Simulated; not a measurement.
## Property card for La$_{2}$O$_{3}$

La$_{2}$O$_{3}$:
```
La2O3
1.0
    3.90622     0.00000     0.00000
   -1.95311     3.38288     0.00000
    0.00000     0.00000     6.04095
La O
2 3
Direct
  0.66667   0.33333   0.75462
  0.33333   0.66667   0.24538
  0.66667   0.33333   0.35399
  0.33333   0.66667   0.64601
  0.00000   0.00000   0.00000
```

Space group P-3m1 (No. 164), La2O3 or Ni2Al3 type; conventional cell a = b = 3.906 Å, c = 6.041 Å, α = β = 90.00°, γ = 120.00°.

Method: DFT-PBEsol with PAW potentials. Geometry: relaxed at this level of theory. Other levels are named where they apply.

**Cell and energy**

```json
{
 "volume_per_atom": "15.97 Å³",
 "density": "6.78 g/cm³",
 "Formation energy from the elements (no fitted shifts)": "-3.42 eV/atom"
}
```

**Electronic structure**

```json
{
 "band_gap": "3.77 eV (indirect)",
 "valence_band_maximum": "on the H–A line, 24 % of the way from H",
 "conduction_band_minimum": "at K (2 equivalent valleys)",
 "smallest_direct_gap_on_the_standard_path": "3.86 eV",
 "electron_effective_mass": "1.3 mₑ (isotropic)",
 "Electron effective mass with spin–orbit coupling": "1.3 mₑ (isotropic)",
 "Hole effective mass with spin–orbit coupling": "1.1, 1.3, 4.2 mₑ (principal values)",
 "HSE06 gap on the PBEsol cell": "5.30 eV",
 "Gap with spin–orbit coupling": "3.76 eV"
}
```

**Mechanics**

```json
{
 "Bulk modulus (Birch–Murnaghan fit)": "117 GPa",
 "Pressure derivative B′": "3.5",
 "Elastic constants (relaxed ions, GPa)": "C11 = 216, C12 = 131, C13 = 86.4, C14 = 29.6, C33 = 133, C44 = 64.2",
 "mechanical_stability": "stable (all eigenvalues of C positive)",
 "hill_bulk_and_shear_moduli": "124 and 43.7 GPa",
 "Young's modulus": "117 GPa",
 "Poisson's ratio": "0.34",
 "debye_temperature_from_the_elastic_constants": "337 K"
}
```

**Dielectric response**

```json
{
 "Electronic dielectric constant ε∞ (DFPT)": "4.91 (xx = yy), 4.84 (zz)",
 "Static dielectric constant ε0 (ions relaxed, cell fixed)": "26.3 (xx = yy), 27.1 (zz)",
 "Born charges (a third of the trace)": "La +4.10, O -2.76 to -2.68 e"
}
```

**Phonons**

```json
{
  "Highest zone-centre frequency (without LO–TO term)": "438 cm^-1",
  "zone_centre_stability": "no imaginary mode at Γ",
  "dynamical_stability_on_the_path": "stable (no imaginary branch)",
  "zero_point_energy": "47.1 meV/atom",
  "Vibrational entropy at 300 K": "26.4 J/(K·mol of atoms)"
}
```

Measured values beside these (the calculation is for a static lattice, so differences also hold thermal and zero-point effects unless the basis says static lattice):

```tsv
quantity	measured	PBEsol	basis and source
gap (eV)	5.50	3.77 (3.76 with spin–orbit coupling); HSE06 5.30	optical gap; temperature not stated; phase assumed; as given in arXiv:1208.0503
a (Å)	3.934	3.906	room temperature; 300 K; as given in Juan A. Santana, Jaron T. Krogel, Paul R. C. Kent et al., The Journal of Chemical Physics (2016), arXiv:1608.06321
c (Å)	6.130	6.041	temperature not stated; as given in arXiv:1107.4261
B₀ (GPa)	113	117	room temperature; 300 K; as given in Juan A. Santana, Jaron T. Krogel, Paul R. C. Kent et al., The Journal of Chemical Physics (2016), arXiv:1608.06321
ΔH_f (eV/atom)	-3.72	-3.42	room temperature; 298 K; as given in Yubo Zhang, Daniil A. Kitchaev, Julia Yang et al., npj Computational Materials (2018), doi:10.1038/s41524-018-0065-z
```

Symmetry was held in the PBEsol relaxation. The references are the lowest solids computed at this level, not always the standard phases (solids in place of the gases). Spin–orbit coupling is left out wherever it is not named.

Potentials: the earlier of the program's two PAW sets. The files were generated under PBE; for other functionals the program regenerates the frozen cores, and for LDA and PBEsol the local potential too.
